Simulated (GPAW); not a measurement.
# H2O+ (SMILES [OH2+]): a chain of runs

We compute a structure relaxation (UPBEsol-D3(BJ)/dzp), then the harmonic vibrations (UPBEsol-D3(BJ)/dzp) of H2O+. Input form: an ASE script.

The calculation is run with GPAW 26.7.0.

13 further runs of the same task are left out: 5 that didn't finish, 8 set aside as unsound or not needed.

**What is known from experiment.**

Rovibronic levels of the Ã⁺ state were measured by PFI-ZEKE photoelectron spectroscopy on a supersonic beam of water in rare gas [1]. Relative to the ground level of the cation, and with linear-molecule bending labels, the term values include 12493.9 ± 1.1 cm⁻¹ for an N = 1 level of Π(060), 13408.8 ± 1.1 cm⁻¹ for the 0₀₀ level of Σ(070) and 14334.4 ± 1.1 cm⁻¹ for the 1₁₁ level of Π(080), F₁ component [1]. These three agree within 1 cm⁻¹ with earlier experimental values tabulated in the same paper [1]. A level at 9920.5 ± 1.1 cm⁻¹ is assigned tentatively to 1₀₁ of Σ(030), from the only line observed and by analogy with Σ(070) [1]. All four levels contain several quanta of bending, so none of them gives the separation of the two potential minima; the matching calculation is one of rovibronic levels with Renner–Teller coupling, not a difference of static energies.

The geometry was retrieved by laser-induced electron diffraction (FT-LIED) on isolated molecules in a 3.2 µm laser field [2]. At 3.4 V/Å, Gaussian fits to the Fourier spectrum give an O–H distance of 1.24 ± 0.08 Å and an H–H distance of 2.04 ± 0.08 Å, from which the H–O–H angle is 111 ± 7° [2]. At 2.5, 3.1 and 3.8 V/Å the O–H distances are 1.14, 1.21 and 1.35 Å, with angles of 115, 117 and 109° [2]. The retrieved bond length rises with field, though the steps between neighbouring fields are comparable with the uncertainty quoted at 3.4 V/Å; the angles differ by little more than the uncertainty quoted at 3.4 V/Å. These are structures of the field-dressed cation: the usual field-free bond length is about 1.0 Å, so a calculation without the field should give a distinctly shorter bond.

Sources

[1] "High-resolution photoelectron-spectroscopic investigation of the H$_2$O$^+$ cation in its ${\mathrm {\tilde A^+}}$ electronic state" (2017, arXiv:1705.00974)
[2] "Imaging an isolated water molecule using a single electron wave packet" (2019, arXiv:1906.06998)

This is context; the session makes no direct comparison.

## Step 1: The structure to begin with

H2O+ has 3 atoms, charge +1, and is taken as a doublet. As SMILES, `[OH2+]`. Geometry: relaxed at GFN2-xTB. The run starts from this shape.

Bond lengths: O1–H2 1.005 Å, O1–H3 1.005 Å. Angles: H2–O1–H3 120.7°.

## Step 2: A structure relaxation at UPBEsol-D3(BJ)/dzp (scalar-relativistic datasets) (run 1)

Contents of run.py:

```python
from ase.calculators.mixing import SumCalculator
from ase.io import write
from ase.io.zmatrix import parse_zmatrix
from ase.optimize.sciopt import SciPyFminCG
from dftd3.ase import DFTD3
from gpaw import GPAW, setup_paths
from gpaw.atom.configurations import parameters
from gpaw.atom.generator import Generator

zmat = """
O
H 1 r2
H 1 r3 2 a3
"""
values = dict(r2=1.004515, r3=1.004548, a3=120.68917)
atoms = parse_zmatrix(zmat, defs=values)
atoms.set_cell([10.0, 10.0, 10.0])
atoms.center()
atoms.set_initial_magnetic_moments([1 / len(atoms)] * len(atoms))

for symbol in ["H", "O"]:
    Generator(symbol, xcname="PBEsol", scalarrel=True, nofiles=True, txt=None).run(**parameters[symbol])
setup_paths.insert(0, ".")

calc = GPAW(mode="lcao",
            basis="dzp",
            h=0.18,
            xc="PBEsol",
            charge=1,
            occupations={"name": "fermi-dirac", "width": 0.0, "fixmagmom": True},
            maxiter=120,
            txt="-")
atoms.calc = SumCalculator([DFTD3(method="PBEsol", damping="d3bj"), calc])

opt = SciPyFminCG(atoms, trajectory="molecule.traj")
converged = opt.run(fmax=0.05, steps=100)
print("Converged:", converged)
print(f"Final energy: {atoms.get_potential_energy():.5f} eV")
print(f"r(H1-O0) = {atoms.get_distance(1, 0):.4f} Ang")
print(f"r(H2-O0) = {atoms.get_distance(2, 0):.4f} Ang")
write("relaxed.xyz", atoms)
```

The run is started by

```bash
$ python run.py > run.log
```

The program printed:

```text
[...]
Number of symmetries: 2
[...]
  Number of IBZ points: 1
[...]
basis functions: 23
Spin-components: 2 (collinear spins)
Bands:           6
[...]
  Valence electrons: 8.0
[...]
  Grid points: [56 56 56]
  Charge: 1.0  # |e|
[...]
    cutoffs:
[...]
occupation numbers:
  Fixed magnetic moment: 1.000
[...]
xc functional:
  name: PBEsol with 2 nearest neighbor stencil
[...]
|iter     |     time |      energy | eigst |  dens |  magmom |
[...]
|iter:   1| 00:00:03 |   -1.961902 |      c|       |  +0.9995|
[...]
Converged in 9 steps
[...]
dipole moment: (4.989788, 4.982102, 5.000000)  # |e|*Ang
Total magnetic moment: (0.000000, 0.000000, 0.999965)
[...]
Converged in 7 steps
[...]
Converged in 6 steps
[...]
Converged in 7 steps
[...]
Converged in 5 steps
[...]
|iter:   4| 00:00:43 |   -1.240735c|      c| -4.12c|  +1.0000|
Converged in 4 steps
[...]
Energy contributions relative to reference atoms: (reference = -2058.455762)
Energy contributions:
  Kinetic:          -1.734159
  Coulomb:           2.430091
  Zero:              0.190749
  External:          0.000000
  Xc:               -2.127417
  Entropy:           0.000000
  Spinorbit:         0.000000
  ----------------------------
  Free energy:      -1.240735
  Extrapolated:     -1.240735
[...]
Total magnetic moment: (0.000000, 0.000000, 0.999985)
Local magnetic moments
|        x |        y |         z |
|----------|----------|-----------|
| 0.000000 | 0.000000 |  0.599079 |  # O    0
| 0.000000 | 0.000000 | -0.009279 |  # H    1
| 0.000000 | 0.000000 | -0.009272 |  # H    2
Fermi levels: -13.295, -19.174
Eigenvalues  # (at kpt = [0.000, 0.000, 0.000])
| band index |      eig [eV] | occ [0-1] |      eig [eV] | occ [0-1] |
|------------|---------------|-----------|---------------|-----------|
|          0 |       -37.931 |     1.000 |       -36.316 |     1.000 |
|          1 |       -24.814 |     1.000 |       -24.188 |     1.000 |
|          2 |       -21.549 |     1.000 |       -20.411 |     1.000 |
|          3 |       -21.232 |     1.000 |       -17.937 |     0.000 |
|          4 |        -8.652 |     0.000 |        -8.307 |     0.000 |
|          5 |        -6.616 |     0.000 |        -6.403 |     0.000 |
Gap: 9.285 eV
Transition (v -> c):
[...]
Forces  # eV/Ang
|       x |       y |       z |
|---------|---------|---------|
| 0.00296 | 0.00514 | 0.00000 |  # O    0
| 0.00930 | 0.02229 | 0.00000 |  # H    1
| 0.01646 | 0.02780 | 0.00000 |  # H    2
Force computation time: 0.068  # s
SciPyFminCG:    5 hh:mm:ss       -1.243417        0.032357
Converged: True
Final energy: -1.24342 eV
r(H1-O0) = 1.0347 Ang
r(H2-O0) = 1.0345 Ang
```

Wall time 43 s (1 thread of Arm Neoverse V2, shared host); peak memory 0.67 GiB.

The path in brief:

| step | energy from the first frame kept (eV) | largest force (eV/Å) |
| --- | --- | --- |
| 0 | 0.0000 | 2.1579 |
| 1 | -0.0654 | 0.7115 |
| 2 | -0.0925 | 0.5630 |
| 3 | -0.1040 | 0.1271 |
| 4 | -0.1043 | 0.0603 |
| 5 | -0.1043 | 0.0324 |

After the run. Bond lengths: O1–H2 1.035 Å, O1–H3 1.035 Å. Angles: H2–O1–H3 108.1°.

## Step 3: The harmonic vibrations at UPBEsol-D3(BJ)/dzp (scalar-relativistic datasets, shape nonlinear) (run 2)

Contents of relaxed.xyz:

```xyz
3
Lattice="10.0 0.0 0.0 0.0 10.0 0.0 0.0 0.0 10.0" Properties=species:S:1:pos:R:3:initial_magmoms:R:1:forces:R:3 energy=-1.2434168951994506 pbc="F F F"
O        4.71606686       4.50596719       5.00000000       0.33333333       0.00290606       0.00504828       0.00000000
H        5.74460966       4.61887916       5.00000000       0.33333333       0.00938404       0.02230494       0.00000000
H        4.28971182       5.44854483       5.00000000       0.33333333       0.01642534       0.02787744       0.00000000
```

Contents of calc.py:

```python
from ase.calculators.mixing import SumCalculator
from ase.io import read
from ase.thermochemistry import IdealGasThermo
from ase.vibrations import Vibrations
from dftd3.ase import DFTD3
from gpaw import GPAW, setup_paths
from gpaw.atom.configurations import parameters
from gpaw.atom.generator import Generator

molecule = read("relaxed.xyz")
molecule.set_initial_magnetic_moments([1 / len(molecule)] * len(molecule))

for symbol in ["H", "O"]:
    Generator(symbol, xcname="PBEsol", scalarrel=True, nofiles=True, txt=None).run(**parameters[symbol])
setup_paths.insert(0, ".")

calc = GPAW(mode="lcao",
            maxiter=120,
            occupations={"name": "fermi-dirac", "width": 0.0, "fixmagmom": True},
            charge=1,
            convergence={"density": 1e-05},
            h=0.18,
            symmetry="off",
            basis="dzp",
            xc="PBEsol",
            txt="run.txt")
molecule.calc = SumCalculator([DFTD3(method="PBEsol", damping="d3bj"), calc])

energy = molecule.get_potential_energy()
vib = Vibrations(molecule, delta=0.01)
vib.run()
vib.summary()
freqs = vib.get_frequencies()
zpe = vib.get_zero_point_energy()

thermo = IdealGasThermo(vib_energies=vib.get_energies(), potentialenergy=energy, atoms=molecule, geometry="nonlinear",
                        symmetrynumber=2, spin=0.5, ignore_imag_modes=True)
H = thermo.get_enthalpy(298.15, verbose=False)
S = thermo.get_entropy(298.15, 100000.0, verbose=False)
G = thermo.get_gibbs_energy(temperature=298.15, pressure=100000.0)
```

The run is started by

```bash
$ python3 calc.py
```

The program printed:

```text
---------------------
  #    meV     cm^-1
---------------------
  0   32.5i    262.0i
  1   23.0i    185.3i
  2   20.6i    166.4i
  3   14.8i    119.5i
  4   21.8     175.6
  5   24.8     200.2
  6  170.0    1370.9
  7  386.1    3113.8
  8  394.9    3185.0
---------------------
Zero-point energy: 0.499 eV
Enthalpy components at T = 298.15 K:
===============================
Enthalpy components at T = 298.15 K:
===============================
E_pot                 -1.243 eV
E_ZPE                  0.475 eV
Cv_trans (0->T)        0.039 eV
Cv_rot (0->T)          0.039 eV
Cv_vib (0->T)          0.000 eV
-------------------------------
U                     -0.691 eV
===============================
(C_v -> C_p)           0.026 eV
-------------------------------
H                     -0.665 eV
===============================

Entropy components at T = 298.15 K and P = 100000.0 Pa:
=================================================
{"":15s}{"S":13s}     {"T*S:13s}
S_trans (1 bar)    0.0015019 eV/K        0.448 eV
S_rot              0.0004717 eV/K        0.141 eV
S_elec             0.0000597 eV/K        0.018 eV
S_vib              0.0000009 eV/K        0.000 eV
S (1 bar -> P)    -0.0000000 eV/K       -0.000 eV
-------------------------------------------------
S                  0.0020342 eV/K        0.607 eV
=================================================

Free energy components at T = 298.15 K and P = 100000.0 Pa:
=======================
    H         -0.665 eV
 -T*S         -0.607 eV
-----------------------
    G         -1.271 eV
=======================
```

run.txt:

```text
__  _  _
 | _ |_)|_||  |
 |__||  | ||/\| - 26.7.0

units:  Angstrom and eV
cores:  1
OpenMP: False

Versions:
  Python: 3.12.14
  ASE:    3.29.0
  Numpy:  2.5.5
  Scipy:  1.18.1
  Libxc:  7.0.0

        _gpaw.cpython-312-aarch64-linux-gnu.so

Input parameters:
  mode=LCAO(),
  basis={'default': 'dzp'},
  charge=1,
  convergence={'density': 1e-05},
  h=0.18,
  maxiter=120,
  occupations=Occupations(name='fermi-dirac', width=0.0, fixmagmom=True),
  symmetry=Symmetry(point_group=False, time_reversal=False),
  xc=XC(name='PBEsol')
       .------------------------.
      /|                        |
     / |                        |
    /  |                        |
   /   |                        |
  /    |                        |
 *     |                        |
 |     |                        |
 |     |                        |
 |     |       O  H             |
 |     |                        |
 |     |                        |
 |     .------------------------.
 |    /                        /
 |   /                        /
 |  /                        /
 | /                        /
 |/                        /
 *------------------------*

Atoms  # Å, Bohr magnetons
|   | symbol |        x |        y |        z |    initial magnetic moments |
|---|--------|----------|----------|----------|-----------------------------|
| 0 |      O | 4.716067 | 4.505967 | 5.000000 | ( 0.0000,  0.0000,  0.3333) |
| 1 |      H | 5.744610 | 4.618879 | 5.000000 | ( 0.0000,  0.0000,  0.3333) |
| 2 |      H | 4.289712 | 5.448545 | 5.000000 | ( 0.0000,  0.0000,  0.3333) |

[... 21 lines left out ...]
|   |                                coordinates |     weight |
[... 94 lines left out ...]
Reference energy: -2058.455762  # eV
[... 13 lines left out ...]
  Fourier metric: weight=20.0, sigma=0.015
[... 62 lines left out ...]
|   |                                coordinates |     weight |
[... 38 lines left out ...]
convergence criteria:
[... 1 line left out ...]
- Maximum [total energy] change in last 3 cyles: 0.0005 eV / valence electron
[... 12 lines left out ...]
Converged in 9 steps
[... 12 lines left out ...]
  Free energy:      -1.240754
[... 2 lines left out ...]
dipole moment: (4.995628, 4.995962, 4.995347)  # |e|*Ang
[... 71 lines left out ...]
convergence criteria:
[... 1 line left out ...]
- Maximum [total energy] change in last 3 cyles: 0.0005 eV / valence electron
[... 3 lines left out ...]
SCF iterations
|iter     |     time |      energy | eigst |  dens |  magmom |
|---------|----------|-------------|-------|-------|---------|
|iter:   1| 00:02:05 |   -1.240452c|      c|       |  +1.0000|
|iter:   2| 00:02:06 |   -1.240470c|      c| -2.47 |  +1.0000|
|iter:   3| 00:02:07 |   -1.240653c|      c| -2.48 |  +1.0000|
[... 5 lines of this table left out ...]
|iter:   9| 00:02:12 |   -1.240754c|      c| -5.21c|  +1.0000|

Converged in 9 steps
SCF loop duration: 6.289 s (0.699 s/step)
Energy contributions relative to reference atoms: (reference = -2058.455762)

Energy contributions:
  Kinetic:          -1.726271
  Coulomb:           2.424257
  Zero:              0.188234
  External:          0.000000
  Xc:               -2.126974
  Entropy:           0.000000
  Spinorbit:         0.000000
  ----------------------------
  Free energy:      -1.240754
  Extrapolated:     -1.240754

dipole moment: (4.995627, 4.995963, 5.004654)  # |e|*Ang

Total magnetic moment: (0.000000, 0.000000, 0.999967)

Local magnetic moments
|        x |        y |         z |
|----------|----------|-----------|
| 0.000000 | 0.000000 |  0.599105 |  # O    0
| 0.000000 | 0.000000 | -0.009284 |  # H    1
| 0.000000 | 0.000000 | -0.009278 |  # H    2

Fermi levels: -13.295, -19.174
Eigenvalues  # (at kpt = [0.000, 0.000, 0.000])
| band index |      eig [eV] | occ [0-1] |      eig [eV] | occ [0-1] |
|------------|---------------|-----------|---------------|-----------|
|          0 |       -37.931 |     1.000 |       -36.316 |     1.000 |
|          1 |       -24.813 |     1.000 |       -24.187 |     1.000 |
|          2 |       -21.549 |     1.000 |       -20.411 |     1.000 |
|          3 |       -21.233 |     1.000 |       -17.937 |     0.000 |
|          4 |        -8.653 |     0.000 |        -8.307 |     0.000 |
|          5 |        -6.616 |     0.000 |        -6.404 |     0.000 |

Gap: 9.285 eV
Transition (v -> c):
  (s=1, k=0, n=3, [0.00, 0.00, 0.00]) -> (s=0, k=0, n=4, [0.00, 0.00, 0.00])
No difference between direct/indirect transitions
vacuum-level: 0.000  # V

Forces  # eV/Ang
|       x |       y |        z |
|---------|---------|----------|
| 0.00377 | 0.00912 | -0.00072 |  # O    0
| 0.00955 | 0.02173 |  0.00044 |  # H    1
| 0.01506 | 0.02490 |  0.00248 |  # H    2

Force computation time: 0.068  # s

timing:  # [seconds]
  Total:  131.483  # ━━━━━━━━━━━━━━━━━━━━━━━━━━━━━━━━━━━━━━━━━━━━━━━━━━━━━━━━
  Init:     3.060  # ━╸
  SCF:    112.582  # ━━━━━━━━━━━━━━━━━━━━━━━━━━━━━━━━━━━━━━━━━━━━━━━━
  Forces:   1.290  # ╸
  Move:    14.444  # ━━━━━━
```

It took 2.2 min on 1 thread of Arm Neoverse V2, shared host; peak memory 0.69 GiB.

## Step 4: What came out

| quantity | value |
| --- | --- |
| run 1, UPBEsol-D3(BJ)/dzp: energy as printed (from the program's reference atoms) | -1.2434 eV |
| run 1, UPBEsol-D3(BJ)/dzp: HOMO energy (highest over α and β) | -20.41 eV |
| run 1, UPBEsol-D3(BJ)/dzp: LUMO energy (lowest over α and β) | -17.94 eV |
| run 1, UPBEsol-D3(BJ)/dzp: dispersion energy | -0.26 kJ/mol |
| run 2, UPBEsol-D3(BJ)/dzp: lowest harmonic wavenumber | 1371 cm⁻¹ |
| run 2, UPBEsol-D3(BJ)/dzp: highest harmonic wavenumber | 3185 cm⁻¹ |
| run 2, UPBEsol-D3(BJ)/dzp: zero-point energy | 45.9 kJ/mol |
| run 2, UPBEsol-D3(BJ)/dzp: ideal-gas entropy at 298.15 K and 100000 Pa (symmetry number 2 as used) | 46.9 cal/(mol K) |

The optimisation (run 1, UPBEsol-D3(BJ)/dzp) took 5 steps and changed the energy by -0.104 eV. All 3 modes (run 2, UPBEsol-D3(BJ)/dzp) are real, so the shape is a minimum at this level.
